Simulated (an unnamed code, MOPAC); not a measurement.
Species: HOCl (charge 0, singlet). SMILES: ClO
Coordinates optimised at B3LYP-D3(BJ)/def2-TZVP (unnamed code):
```
O
H 1 0.9686
Cl 1 1.7015 2 103.27
```

PM7 beside other levels, property by property. Conventions: UHF or UKS for open shells; LANL2DZ with its own core potentials from Na on; spin-orbit terms left out; six Cartesian d functions in 6-31G* and its kin unless marked 5d; PM7 with its own dispersion and hydrogen-bond terms; non-relativistic; frozen cores in correlated levels; dispersion terms only where a functional's name holds one. Basis-set limits of correlation are two-point, X^-3; Hartree-Fock from the larger set. First-principles rows: single points at B3LYP-D3(BJ) geometries (unnamed code), with unscaled harmonic terms from B3LYP/6-31G* at its own minima, enthalpies of formation by atomisation with measured atoms. Semi-empirical rows: MOPAC heats of formation at their own minima for 298 K, the proton's as measured; dipoles at the shared geometry.

Measured values: Active Thermochemical Tables 1.112 (ions: stationary electron), as tabulated in the package chemicals; Active Thermochemical Tables 1.112 (ions: stationary electron), as tabulated in the package chemicals; G2/97 table in ASE (Curtiss et al.); Active Thermochemical Tables 1.112 (ions: stationary electron), as tabulated in the package chemicals; G2/97 table in ASE (Curtiss et al.), the entry of HO doubted and unchecked; NIST CCCBDB, as tabulated in the package chemicals; they hold spin-orbit and core effects, anharmonicity. Coupled cluster (unnamed code) is a level with limits of its own, used here on species with T1 under 0.025 (0.045 for open shells) and stable references: CCSD(T)/CBS(cc-pV(T+d)Z,cc-pV(Q+d)Z).

| property | PM7 (MOPAC) | PM3 (MOPAC) | B3LYP/LANL2DZ (unnamed code) | B3LYP/6-31G* (unnamed code) | to compare with |
|---|---|---|---|---|---|
| size of the dipole moment (D) | 1.54 | 1.58 | 2.14 | 1.74 | 1.30 measured |
| proton affinity at O (heteroatom site), enthalpy at 298 K, to [OH2+]Cl (kcal/mol) | 154.8 | 155.7 | 155.2 | 153.1 | 152.4 coupled cluster |
| Cl-O bond dissociation enthalpy at 298 K, to [OH] (HO) + Cl atom (kcal/mol) | 59.1 | 66.1 | 31.3 | 50.6 | 56.7 measured |
| H-O bond dissociation enthalpy at 298 K, to [O]Cl + H atom (kcal/mol) | 96.7 | 94.7 | 97.7 | 89.3 | 94.7 measured |
| enthalpy of formation at 298 K (kcal/mol) | -23.1 | -34.3 | 18.0 | -7.7 | -18.4 measured |

As the rows show:
- size of the dipole moment: PM7 lies 0.24 D above the measured value.
- proton affinity at O (heteroatom site), enthalpy at 298 K, to [OH2+]Cl: PM7 lies 2.4 kcal/mol above coupled cluster.
- Cl-O bond dissociation enthalpy at 298 K, to [OH] (HO) + Cl atom: PM7 lies 2.4 kcal/mol above the measured value.
- H-O bond dissociation enthalpy at 298 K, to [O]Cl + H atom: PM7 lies 2.0 kcal/mol above the measured value.
- enthalpy of formation at 298 K: PM7 lies 4.7 kcal/mol below the measured value.

The properties are those with a value to compare with, at most eight drawn at random. No case is left out for the size of its miss. Left out are saddle points of the reference geometry, anions that the best level run finds unbound, excited spin states, species near biochemistry, cases with under five habitual levels, runs that failed or whose electronic state is in doubt, and table entries that another table contradicts.
